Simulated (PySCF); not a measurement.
Molecule: SMILES C[P+](C)(C)C, [C4H12P]+.

Atoms are numbered as in `[CH3:1][P+:2]([CH3:3])([CH3:4])[CH3:5]`. Each H is labelled by its parent atom.

Spin–spin couplings on one PBE0-D3(BJ)/def2-SVP geometry, PySCF 2.14.0 with density-fitted response routines, gas phase, non-relativistic, equivalent pairs averaged (spin–dipole term only in couplings to heteroatoms); isotopes $^{31}$P, $^{1}$H; basis pcJ-1.

Reference values (Hz): $^{2}J$(P2,H(C1)) = -14.4 (measured; solution; Edward Joseph Lukosius, Part I. Spectroscopic Studies of Four- and Five-Coordinate Transition Metal Complexes with Tertiary Phosphorus Ligands; Part II. Reactions of Some Cyanophosphines with Diborane).

Task: How do the couplings (Hz) change with the functional? Times are CPU seconds on 1 thread of an Arm Neoverse V2, shared host.

Result: 
| functional | functions | $^{2}J$(P2,H(C1)) | abs. error | core-s |
| --- | --- | --- | --- | --- |
| HF | 259 | -40.9 | 26.5 | 37 |
| LDA | 259 | -2.3 | 12.1 | 20 |
| PBE | 259 | -5.8 | 8.6 | 29 |
| KT2 | 259 | -8.5 | 5.9 | 31 |
| PBE0 | 259 | -11.4 | 3.0 | 43 |
| B97-2 | 259 | -8.9 | 5.5 | 48 |
| CAM-B3LYP | 259 | -9.8 | 4.6 | 71 |

Errors compare magnitudes, without vibrational corrections. Closest: PBE0; furthest: HF.
